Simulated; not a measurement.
# CH₄O (triplet): one geometry, many settings at distance C1–H5 along a hydrogen transfer = 1.090 Å

What do other methods and options give for CH₄O (triplet) at this geometry, and how long do they take?

Program: an electronic-structure code, Gaussian basis. Level of theory: the settings change from run to run. These are calculated values, not measurements.

7 further runs of the same task are left out: 1 for a mislabelled method, 5 that didn't finish, 1 set aside as unsound or not needed.

## Step 1: What is computed

The geometry derives from fragments relaxed apart (PBE0/def2-TZVP) and kept rigid, so it is no stationary point. A hydrogen atom is moved between rigid fragments.

6 atoms, charge 0, spin multiplicity 3.

Atoms are counted from 1 here; the program's logs count them from 0.

Bond lengths: C1–H2 1.090 Å, C1–H3 1.090 Å, C1–H4 1.090 Å, C1–H5 1.090 Å, H5–O6 1.243 Å. Angles: H2–C1–H3 109.5°, H2–C1–H4 109.5°, H2–C1–H5 109.5°, H3–C1–H4 109.5°, H3–C1–H5 109.5°, H4–C1–H5 109.5°, C1–H5–O6 180.0°.

## Step 2: MP2 on ROHF/STO-3G

in.yaml

```yaml
crystal:
  periodic: [false, false, false]
  atoms:
    - {symbol: C, position_ang: [-1.164932, 0.000000, 0.000000]}
    - {symbol: H, position_ang: [-1.528138, 1.027301, 0.000000]}
    - {symbol: H, position_ang: [-1.528138, -0.513650, 0.889668]}
    - {symbol: H, position_ang: [-1.528138, -0.513650, -0.889669]}
    - {symbol: H, position_ang: [-0.075316, 0.000000, 0.000000]}
    - {symbol: O, position_ang: [1.168068, 0.000000, 0.000000]}
basis:
  gaussian: {orbitals: STO-3G}
magnetization: {spin_polarized: false, initial_magnetization: 2}
correlation: {method: mp2, electrons: all}
accuracy: high
```

On the command line:

```console
$ dft run in.yaml --threads 1 --pin off --events-out ev --progress --plain --max-ram 2393MiB
```

Log:

```text
Functional definition: HF
  name "HF"
  cite "Fock, Z. Phys. 61, 126 (1930) doi:10.1007/BF01340294"
  parent pbe
  exchange = exact_x
  correlation = 0
224 factors; integrals over basis functions are off by at most 4.7e-8 eV
mean field evaluation 1: about -3085.6303 eV, gradient 1.2e1 eV
mean field evaluation 2: about -3085.7056 eV, gradient 1.2e1 eV
mean field evaluation 4: about -3087.5215 eV, gradient 2.7e0 eV
mean field evaluation 8: about -3087.6177 eV, gradient 5.7e-4 eV
mean field evaluation 16: about -3087.6177 eV, gradient 8.5e-4 eV
mean field evaluation 32: about -3087.6177 eV, gradient 1.0e-6 eV
mean field evaluation 64: about -3087.6177 eV, gradient 7.7e-9 eV
mean field evaluation 96: about -3087.6177 eV, gradient 3.6e-6 eV
mean field evaluation 128: about -3087.6177 eV, gradient 1.8e-8 eV
mean field -3087.61769183 eV, -113.4678573122 hartree, gradient 1.8e-8 eV, S^2 2.000000; 10 other end points of the search recorded, 0 dependent functions left out
mean field evaluation 160: about -3087.1825 eV, gradient 1.6e-4 eV
mean field evaluation 192: about -3087.7056 eV, gradient 6.4e-2 eV
reference -3087.61769183 eV, -113.4678573122 hartree; 10, 8 occupied and 4, 6 virtual orbitals, 224 factors
second order -1.61436382 eV of doubles, -0.04139925 eV of singles
Total energy: -3089.27345490 eV, -113.5287054827 hartree
```

It took 0.45 s on 1 thread of Arm Neoverse V1, shared host.

## Step 3: HF/6-31G

Edit in.yaml of step 2 so:

```diff
@@ -10,5 +10,5 @@
 basis:
-  gaussian: {orbitals: STO-3G}
+  gaussian: {orbitals: 6-31G}
 magnetization: {spin_polarized: false, initial_magnetization: 2}
-correlation: {method: mp2, electrons: all}
-accuracy: high
+hamiltonian: {xc: hf}
+output: {orbitals: {seedname: orbitals}}
```

Same command.

Log:

```text
Functional definition: HF
  name "HF"
  cite "Fock, Z. Phys. 61, 126 (1930) doi:10.1007/BF01340294"
  parent pbe
  exchange = exact_x
  correlation = 0
330 factors; integrals over basis functions are off by at most 2.4e-4 eV
mean field evaluation 1: about -3124.7337 eV, gradient 1.5e1 eV
mean field evaluation 2: about -3124.7319 eV, gradient 1.5e1 eV
mean field evaluation 4: about -3126.2301 eV, gradient 2.6e0 eV
mean field evaluation 8: about -3126.3811 eV, gradient 5.0e-1 eV
mean field evaluation 16: about -3126.3837 eV, gradient 6.6e-6 eV
mean field evaluation 32: about -3126.3837 eV, gradient 1.6e-2 eV
mean field evaluation 64: about -3126.3341 eV, gradient 6.1e-1 eV
mean field evaluation 96: about -3126.3837 eV, gradient 3.5e-5 eV
mean field evaluation 128: about -3126.3837 eV, gradient 9.1e-4 eV
mean field -3126.38374994 eV, -114.8924836714 hartree, gradient 1.2e-6 eV, S^2 2.000000; 4 other end points of the search recorded, 0 dependent functions left out
reference -3126.38374994 eV, -114.8924836714 hartree; 10, 8 occupied and 16, 18 virtual orbitals, 330 factors
Total energy: -3126.38374994 eV, -114.8924836714 hartree
```

It took 0.27 s on 1 thread of Arm Neoverse V1, shared host.

## Step 4: CCSD(T) on ROHF/cc-pVDZ

Edit in.yaml of step 3 so:

```diff
@@ -10,5 +10,8 @@
 basis:
-  gaussian: {orbitals: 6-31G}
+  gaussian: {orbitals: cc-pVDZ}
 magnetization: {spin_polarized: false, initial_magnetization: 2}
-hamiltonian: {xc: hf}
-output: {orbitals: {seedname: orbitals}}
+hamiltonian: {pseudopotentials: {relativity: none}}
+correlation: {method: ccsd_t, electrons: outside_noble_gas}
+accuracy: high
+scf: {lower_state_search: off}
+output: {forces: true}
```

The command is unchanged.

Log, shortened:

```text
Functional definition: HF
  name "HF"
  cite "Fock, Z. Phys. 61, 126 (1930) doi:10.1007/BF01340294"
  parent pbe
[...]
1057 factors; integrals over basis functions are off by at most 3.4e-9 eV
[...]
mean field -3127.22254491 eV, -114.9233088180 hartree, gradient 1.6e-8 eV, S^2 2.000000; 0 other end points of the search recorded, 0 dependent functions left out
2 core orbitals not correlated: weight in the atoms' cores, before any rotation towards them, 1.000 or more for the frozen orbitals, at most 0.000 for the correlated occupied ones
reference -3127.22254491 eV, -114.9233088180 hartree; 8, 6 occupied and 38, 40 virtual orbitals, 1057 factors
second order -7.75894048 eV of doubles, -0.16267899 eV of singles
cycle   1  -8.65784474 eV  change   -7.3e-1 eV  update   6.2e-2
[...]
cycle  22  -8.96983289 eV  change  -9.2e-10 eV  update  7.6e-10
perturbative correction -0.17094740 eV, -0.0062822012 hartree
[...]
Total energy: -3136.36332521 eV, -115.2592262981 hartree
Atom 0 at    -1.164932     0.000000     0.000000 Å, force    -2.999227    -0.073536     0.000000 eV/Å
Atom 1 at    -1.528138     1.027301     0.000000 Å, force    -0.025066     0.539188    -0.000000 eV/Å
Atom 2 at    -1.528138    -0.513650     0.889668 Å, force    -0.037579    -0.240795     0.462222 eV/Å
Atom 3 at    -1.528138    -0.513650    -0.889669 Å, force    -0.037579    -0.240795    -0.462222 eV/Å
Atom 4 at    -0.075316     0.000000     0.000000 Å, force     0.133794     0.002741     0.000000 eV/Å
Atom 5 at     1.168068     0.000000     0.000000 Å, force     2.965657     0.013197    -0.000000 eV/Å
Dipole moment:    -0.180306     0.001119    -0.000000 e Å
Checks for a lower state left out: starts, cluster_reference, orbital_swaps, neighbouring_geometries, increment
```

It took 15 s on 1 thread of Arm Neoverse V1, shared host; peak memory 0.32 GiB.

From the report: correlation -9.1408 eV; T1 0.024; largest double amplitude 0.04.

## Step 5: CCSDT(Q)/B on UHF/6-31G

Edit in.yaml of step 4 so:

```diff
@@ -10,8 +10,4 @@
 basis:
-  gaussian: {orbitals: cc-pVDZ}
-magnetization: {spin_polarized: false, initial_magnetization: 2}
-hamiltonian: {pseudopotentials: {relativity: none}}
-correlation: {method: ccsd_t, electrons: outside_noble_gas}
-accuracy: high
-scf: {lower_state_search: off}
-output: {forces: true}
+  gaussian: {orbitals: 6-31G, point_charges: [{charge: 0.50, position_ang: [3.777, 0.040, -0.524]}]}
+magnetization: {spin_polarized: true, initial_magnetization: 2}
+correlation: {method: ccsdt_q_b, electrons: valence}
```

The command is unchanged.

Log, shortened:

```text
Functional definition: HF
  name "HF"
  cite "Fock, Z. Phys. 61, 126 (1930) doi:10.1007/BF01340294"
  parent pbe
[...]
551 factors; integrals over basis functions are off by at most 6.1e-8 eV
[...]
mean field -3126.70181954 eV, -114.9041725136 hartree, gradient 2.3e-9 eV, S^2 2.020598; 11 other end points of the search recorded, 0 dependent functions left out
determinant -3126.70181954 eV, -114.9041725136 hartree, with singles and doubles -3131.87949268 eV, -115.0944484917 hartree
determinant -3126.69641957 eV, -114.9039740682 hartree, with singles and doubles -3131.87409748 eV, -115.0942502218 hartree
determinant -3126.69639937 eV, -114.9039733258 hartree, with singles and doubles -3131.87407760 eV, -115.0942494914 hartree
determinant -3125.43388153 eV, -114.8575766509 hartree, with singles and doubles -3130.18837149 eV, -115.0323009345 hartree
determinant -3126.70181954 eV, -114.9041725136 hartree, with singles and doubles -3131.87946045 eV, -115.0944473073 hartree
determinant -3126.69641957 eV, -114.9039740682 hartree, with singles and doubles -3131.87404216 eV, -115.0942481887 hartree
determinant -3126.69639937 eV, -114.9039733258 hartree, with singles and doubles -3131.87404419 eV, -115.0942482634 hartree
2 core orbitals not correlated: weight in the atoms' cores, before any rotation towards them, 1.000 or more for the frozen orbitals, at most 0.000 for the correlated occupied ones
reference -3126.70181954 eV, -114.9041725136 hartree; 8, 6 occupied and 16, 18 virtual orbitals, 551 factors
second order -4.39578199 eV of doubles, -0.00000000 eV of singles
cycle   1  -4.88911114 eV  change   -4.9e-1 eV  update   5.9e-2
[...]
cycle  19  -5.26087044 eV  change    5.8e-7 eV  update   4.3e-7
perturbative correction -0.00644269 eV, -0.0002367645 hartree
Total energy: -3131.96913267 eV, -115.0977427008 hartree
```

Wall time 10 s (1 thread of Arm Neoverse V1, shared host).

From the report: ⟨S²⟩ of the determinant 2.021 (pure triplet: 2.00); correlation -5.2673 eV; T1 0.016; largest double amplitude 0.04.

## Step 6: All runs side by side

```
                                          level         correlated  functions  energy (eV)    time
                             MP2 on ROHF/STO-3G                all         14   -3089.2735  0.45 s
                                       HF/6-31G                            26   -3126.3837  0.27 s
                        CCSD(T) on ROHF/cc-pVDZ  outside noble gas         48   -3136.3633    15 s
CCSDT(Q)/B on UHF/6-31G (beside a point charge)            valence         26   -3131.9691    10 s
```

## Step 7: Results

```
quantity                          value
    runs                              4
quickest               HF/6-31G, 0.27 s
 slowest  CCSD(T) on ROHF/cc-pVDZ, 15 s
```

Total energies in different bases, with other cores or another treatment of relativity can't be set against each other. CCSD(T) on ROHF/cc-pVDZ took 56 times as long as HF/6-31G; the jobs differ in more than the method.
